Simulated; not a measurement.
For 2H WS₂, PBE (PAW) gives:

| Property | Result |
|---|---|
| equilibrium lattice constant a | 3.188 Å |
| c axis length | 14.888 Å |
| cohesive energy | 5.67 eV/atom |
| band gap at the measured cell | 0.97 eV |

Question: What does r²SCAN (plane waves, PAW) give for the same quantities?

Answer: 
- lattice constant a: 3.182 Å (drops by 0.2 %)
- lattice parameter c: 13.074 Å (falls by 12 %)
- cohesive energy: 5.53 eV/atom (drops by 0.14 eV/atom)
- band gap at the measured cell: 1.08 eV (goes up by 0.11 eV)

For comparison: lattice constant a 3.153 Å (measured, 300 K, not corrected to a static lattice; as tabulated in arXiv:1605.07067); lattice parameter c 12.323 Å (measured, 300 K, not corrected to a static lattice; as tabulated in arXiv:1605.07067); band gap 1.35 eV (measured, room temperature, no zero-point or thermal correction, bulk 2H; as tabulated in Bastos et al. (2019), arXiv:1903.08112).

Changes are worked out from the printed values.

Unless a cell is named, each level is at its own relaxed cell (PBE 21.84, r²SCAN 19.10 Å³/atom).

Levels without +SOC leave out spin–orbit coupling, which shifts energies and cells of such heavy elements.

Levels without +SOC have no spin–orbit coupling; where heavier elements are present it shifts gaps, mostly down, and can invert bands. Density-functional gaps are differences of (generalised) Kohn–Sham levels.

The crystal itself was run without spin with PBE, r²SCAN; a magnetic state was not tried in these runs. The free W atom behind the cohesive energies was run with six unpaired electrons in PBE and four in r²SCAN (the real atom's ground state has four), so their difference includes this change of atomic state.

Caveats: for a layered or molecular solid the relaxed cell lies over 5 % above the published volume, where the minimum can be shallow (PBE, r²SCAN); the cell comes from a level without a dispersion term, which matters for the spacing of layers, chains or molecules (PBE, r²SCAN). The program's density-functional and Hartree–Fock values are scalar-relativistic unless marked +SOC, with PAW data made under PBE.

The program is a quantum-chemistry and plane-wave code.
